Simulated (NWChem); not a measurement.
# CH2F2 (SMILES FCF): TDA-B3LYP/def2-SVP

We compute the excited states of CH2F2. 

The results are computed with NWChem 7.3.0.

3 further runs of the same task are left out: 3 set aside as unsound or not needed.

**Measured values to compare with.**

NIST CCCBDB quotes, for the gas: dipole moment 1.97 D.

How close the calculation comes is told below.

### Step 1. Starting point

CH2F2 has 5 atoms, charge 0, and is taken as a singlet. As SMILES, `FCF`. The shape is that of a PBE0-D4/def2-TZVP optimisation.

Bond lengths: F1–C2 1.351 Å, C2–F3 1.351 Å, C2–H4 1.093 Å, C2–H5 1.094 Å. Angles: F1–C2–F3 108.6°, F1–C2–H4 108.8°, F1–C2–H5 108.8°, F3–C2–H4 108.8°, F3–C2–H5 108.8°, H4–C2–H5 113.0°.

### Step 2. The vertical excitations at TDA-B3LYP/def2-SVP

Input file ch2f2.nw:

```
echo
start ch2f2
memory total 2200 mb
charge 0

geometry units angstrom noautosym nocenter noautoz
   F     -1.073300     0.191200     0.698300
   C      0.010100    -0.016900    -0.082300
   F      1.090500    -0.179200     0.713200
   H     -0.142700    -0.932900    -0.659500
   H      0.165300     0.864200    -0.711100
end

basis "ao basis" spherical bse
   F library def2-SVP
   C library def2-SVP
   H library def2-SVP
end

dft
   xc b3lyp
   grid fine
   convergence energy 1e-10
   maxiter 100
   mulliken
   noprint "final vectors analysis"
end

tddft
   cis
   nroots 4
   notriplet
end

task tddft energy
```

The run is started by

```
$ nwchem ch2f2.nw > ch2f2.out
```

The log of the run:

```text
============================== echo of input deck ==============================
echo
start ch2f2
memory total 2200 mb
charge 0

geometry units angstrom noautosym nocenter noautoz
   F     -1.073300     0.191200     0.698300
   C      0.010100    -0.016900    -0.082300
   F      1.090500    -0.179200     0.713200
   H     -0.142700    -0.932900    -0.659500
   H      0.165300     0.864200    -0.711100
end

basis "ao basis" spherical bse
   F library def2-SVP
   C library def2-SVP
   H library def2-SVP
end

dft
   xc b3lyp
   grid fine
   convergence energy 1e-10
   maxiter 100
   mulliken
   noprint "final vectors analysis"
end

tddft
   cis
   nroots 4
   notriplet
end

task tddft energy
================================================================================

             Northwest Computational Chemistry Package (NWChem) 7.3.0
             --------------------------------------------------------

           Job information
           ---------------

    nwchem branch   = 7.3.0
    use scalapack   = T
    input           = ch2f2.nw
    prefix          = ch2f2.
    data base       = ./ch2f2.db
    status          = startup
    nproc           =        1

           Memory information
           ------------------

    heap     =     72089600 doubles =      550.0 Mbytes
    stack    =     72089597 doubles =      550.0 Mbytes
    global   =    144179200 doubles =     1100.0 Mbytes (distinct from heap & stack)
    total    =    288358397 doubles =     2200.0 Mbytes
    verify   = yes
    hardfail = no

           Directory information
           ---------------------

  0 permanent = .
  0 scratch   = .

                                NWChem Input Module
                                -------------------

 Scaling coordinates for geometry "geometry" by  1.889725989
 (inverse scale =  0.529177249)

                             Geometry "geometry" -> ""
                             -------------------------

 Output coordinates in angstroms (scale by  1.889725989 to convert to a.u.)

  No.       Tag          Charge          X              Y              Z
 ---- ---------------- ---------- -------------- -------------- --------------
    1 F                    9.0000    -1.07330000     0.19120000     0.69830000
    2 C                    6.0000     0.01010000    -0.01690000    -0.08230000
    3 F                    9.0000     1.09050000    -0.17920000     0.71320000
    4 H                    1.0000    -0.14270000    -0.93290000    -0.65950000
    5 H                    1.0000     0.16530000     0.86420000    -0.71110000

      Atomic Mass
      -----------

      F                 18.998400
      C                 12.000000
      H                  1.007825

 Effective nuclear repulsion energy (a.u.)      77.4682161420

            Nuclear Dipole moment (a.u.)
            ----------------------------
        X                 Y               Z
 ---------------- ---------------- ----------------
     0.4497547853    -0.1173519839    20.4829289628

            XYZ format geometry
            -------------------
     5
 geometry
 F                    -1.07330000     0.19120000     0.69830000
 C                     0.01010000    -0.01690000    -0.08230000
 F                     1.09050000    -0.17920000     0.71320000
 H                    -0.14270000    -0.93290000    -0.65950000
 H                     0.16530000     0.86420000    -0.71110000

 ==============================================================================
                                internuclear distances
 ------------------------------------------------------------------------------
       center one      |      center two      | atomic units |  angstroms
 ------------------------------------------------------------------------------
    2 C                |   1 F                |     2.55386  |     1.35144
    3 F                |   2 C                |     2.55388  |     1.35145
    4 H                |   2 C                |     2.06626  |     1.09342
    5 H                |   2 C                |     2.06648  |     1.09353
 ------------------------------------------------------------------------------
                         number of included internuclear distances:          4
 ==============================================================================

 ==============================================================================
                                 internuclear angles
 ------------------------------------------------------------------------------
        center 1       |       center 2       |       center 3       |  degrees
 ------------------------------------------------------------------------------
    1 F                |   2 C                |   3 F                |   108.63
    1 F                |   2 C                |   4 H                |   108.78
    1 F                |   2 C                |   5 H                |   108.77
    3 F                |   2 C                |   4 H                |   108.77
    3 F                |   2 C                |   5 H                |   108.77
    4 H                |   2 C                |   5 H                |   113.03
 ------------------------------------------------------------------------------
                            number of included internuclear angles:          6
 ==============================================================================

                      Basis "ao basis" -> "" (spherical)
                      -----
  [basis functions not shown]

[... 21 lines left out ...]
  convergence criterion.
[... 1 line left out ...]
  convergence criterion.
[... 15 lines left out ...]
          Convergence on energy requested:  1.00D-10
          Convergence on density requested:  1.00D-05
          Convergence on gradient requested:  5.00D-04
[... 22 lines left out ...]
          Spatial weights used:  Erf1
[... 1 line left out ...]
          Convergence Information
[... 1 line left out ...]
          Convergence aids based upon iterative change in
          total energy or number of iterations.
[... 55 lines left out ...]
   convergence    iter        energy       DeltaE   RMS-Dens  Diis-err    time
[... 11 lines left out ...]
         Total DFT energy =     -238.797224886831
      One electron energy =     -484.730843356506
           Coulomb energy =      195.578948886883
    Exchange-Corr. energy =      -27.113546559235
 Nuclear repulsion energy =       77.468216142026
[... 53 lines left out ...]
            General Information
            -------------------
           No. of orbitals :     104
            Alpha orbitals :      52
             Beta orbitals :      52
        Alpha frozen cores :       0
         Beta frozen cores :       0
     Alpha frozen virtuals :       0
      Beta frozen virtuals :       0
         Spin multiplicity :       1
    Number of AO functions :      52
        Use of symmetry is : off
      Symmetry adaption is : off
         Schwarz screening :  0.10D-10

              XC Information
              --------------
                  B3LYP Method XC Potential
              Hartree-Fock (Exact) Exchange   0.20
                 Slater Exchange Functional   0.80 local
             Becke 1988 Exchange Functional   0.72 non-local
       Lee-Yang-Parr Correlation Functional   0.81
           VWN I RPA Correlation Functional   0.19 local

             TDDFT Information
             -----------------
          Calculation type : Tamm-Dancoff TDDFT
         Wavefunction type : Restricted singlets
          No. of electrons :      26
           Alpha electrons :      13
            Beta electrons :      13
              No. of roots :       4
          Max subspacesize :    4800
            Max iterations :     100
               Target root :       1
           Target symmetry : none
      Symmetry restriction : off
                 Algorithm : Optimal
        Davidson threshold :  0.10D-03

            Memory Information
            ------------------
          Available GA space size is         144176496 doubles
          Available MA space size is         110622300 doubles
          Length of a trial vector is          507
          Algorithm : Incore multiple tensor contraction
          Estimated peak GA usage is           7397468 doubles
          Estimated peak MA usage is              8400 doubles

    4 smallest eigenvalue differences (eV)
--------------------------------------------------------
  No. Spin  Occ  Vir  Irrep   E(Occ)    E(Vir)   E(Diff)
--------------------------------------------------------
    1    1   13   14 a        -0.344     0.070    11.253
    2    1   13   15 a        -0.344     0.113    12.425
    3    1   13   16 a        -0.344     0.121    12.637
    4    1   12   14 a        -0.400     0.070    12.775
--------------------------------------------------------

  Entering Davidson iterations

  Iter   NTrls   NConv    DeltaV     DeltaE      Time
  ----  ------  ------  ---------  ---------  ---------
    1      4       0     0.11E+00   0.10+100        2.3
    2      8       0     0.22E-01   0.13E-01        2.3
    3     12       0     0.16E-01   0.14E-02        2.2
[... 4 lines of this table left out ...]
    8     24       4     0.84E-04   0.52E-07        1.1
  ----  ------  ------  ---------  ---------  ---------
  Convergence criterion met

  Ground state a        -238.797224886831 a.u.

  ----------------------------------------------------------------------------
  Root   1 singlet a              0.370180192 a.u.               10.0731 eV
  ----------------------------------------------------------------------------
     Transition Moments    X -0.13305   Y -0.77630   Z  0.02244
     Transition Moments   XX -0.00594  XY -0.00636  XZ  0.26840
     Transition Moments   YY  0.13277  YZ  1.56116  ZZ -0.08995
     Dipole Oscillator Strength                    0.1532187009
     Electric Quadrupole                           0.0000006812
     Magnetic Dipole                               0.0000018654
     Total Oscillator Strength                     0.1532212475

          sigma_e =   1.9208 Angstrom
          sigma_h =   1.3638 Angstrom
         |d_h->e| =   0.9479 Angstrom
            d_exc =   2.5327 Angstrom
            d_CD1 =   1.5049 Angstrom
            d_CD2 =  -0.6944 Angstrom
            d_CD3 =   3.4806 Angstrom
     Pearson C.C. =   0.0064

     Occ.   13  a   ---  Virt.   14  a       -0.99637
     Occ.   13  a   ---  Virt.   17  a        0.06544
  ----------------------------------------------------------------------------
  Root   2 singlet a              0.400798533 a.u.               10.9063 eV
  ----------------------------------------------------------------------------
     Transition Moments    X -0.00006   Y  0.00008   Z  0.00002
     Transition Moments   XX -0.13920  XY -0.39426  XZ  0.01120
     Transition Moments   YY  0.13899  YZ -0.00495  ZZ  0.00013
     Dipole Oscillator Strength                    0.0000000029
     Electric Quadrupole                           0.0000000600
     Magnetic Dipole                               0.0000041410
     Total Oscillator Strength                     0.0000042039

          sigma_e =   1.3687 Angstrom
          sigma_h =   1.3621 Angstrom
         |d_h->e| =   0.3490 Angstrom
            d_exc =   1.9509 Angstrom
            d_CD1 =   0.3557 Angstrom
            d_CD2 =  -1.0164 Angstrom
            d_CD3 =   2.2999 Angstrom
     Pearson C.C. =   0.0120

     Occ.   13  a   ---  Virt.   16  a        0.99828
  ----------------------------------------------------------------------------
  Root   3 singlet a              0.422034138 a.u.               11.4841 eV
  ----------------------------------------------------------------------------
     Transition Moments    X -0.00096   Y  0.01418   Z  0.48846
     Transition Moments   XX  0.40586  XY -0.29638  XZ  0.02014
     Transition Moments   YY -1.27661  YZ  0.00008  ZZ -0.79184
     Dipole Oscillator Strength                    0.0671876019
     Electric Quadrupole                           0.0000003356
     Magnetic Dipole                               0.0000000001
     Total Oscillator Strength                     0.0671879376

          sigma_e =   1.8893 Angstrom
          sigma_h =   1.3660 Angstrom
         |d_h->e| =   1.0956 Angstrom
            d_exc =   2.6427 Angstrom
            d_CD1 =   1.6189 Angstrom
            d_CD2 =  -0.5320 Angstrom
            d_CD3 =   3.7383 Angstrom
     Pearson C.C. =  -0.0675

     Occ.   11  a   ---  Virt.   14  a       -0.42449
     Occ.   12  a   ---  Virt.   16  a        0.13260
     Occ.   13  a   ---  Virt.   15  a       -0.89096
  ----------------------------------------------------------------------------
  Root   4 singlet a              0.425930804 a.u.               11.5902 eV
  ----------------------------------------------------------------------------
     Transition Moments    X -0.17160   Y  0.02937   Z -0.00127
     Transition Moments   XX -0.00664  XY  0.00524  XZ -0.00151
     Transition Moments   YY -0.00120  YZ  0.00029  ZZ  0.00018
     Dipole Oscillator Strength                    0.0086072775
     Electric Quadrupole                           0.0000000000
     Magnetic Dipole                               0.0000005521
     Total Oscillator Strength                     0.0086078296

          sigma_e =   1.9041 Angstrom
          sigma_h =   1.3020 Angstrom
         |d_h->e| =   1.4826 Angstrom
            d_exc =   2.7333 Angstrom
            d_CD1 =   2.0846 Angstrom
            d_CD2 =  -0.1204 Angstrom
            d_CD3 =   4.2159 Angstrom
     Pearson C.C. =   0.0097

     Occ.   11  a   ---  Virt.   16  a        0.09342
     Occ.   12  a   ---  Virt.   14  a        0.99455

              Target root =      1
          Target symmetry = none
      Ground state energy =   -238.797224886831
        Excitation energy =      0.370180192107

  stored tddft:energy   -238.42704469472378

 Task  times  cpu:       17.8s     wall:       17.8s
 Total times  cpu:       17.8s     wall:       17.8s
```

Run time: 19 s. Hardware: 1 thread of Intel Xeon Platinum 8375C at 2.90GHz (Ice Lake), shared host; peak memory 0.11 GiB.

The roots found:

```
excited state  energy (eV)  strength      label
            1       10.073    0.1532  singlet a
            2       10.906    0.0000  singlet a
            3       11.484    0.0672  singlet a
            4       11.590    0.0086  singlet a
```

### Step 3. Results

At TDA-B3LYP/def2-SVP:

```
                                               quantity          value
                      ground-state or mean-field energy  -238.79722 Eh
dipole moment (of the density that the program reports)         1.82 D
                       lowest singlet excitation energy       10.07 eV
```

In words: The brightest of the 4 transitions from the ground state lies at 10.07 eV (123 nm, f = 0.153). The basis has no diffuse functions, so Rydberg states are missing or pushed up, and the true lowest state may lie lower. Mulliken charges run from -0.24 on F1 to +0.45 on C2. The measured dipole moment is 1.97 D (NIST CCCBDB); the computed value is 0.15 D (8 %) too low.
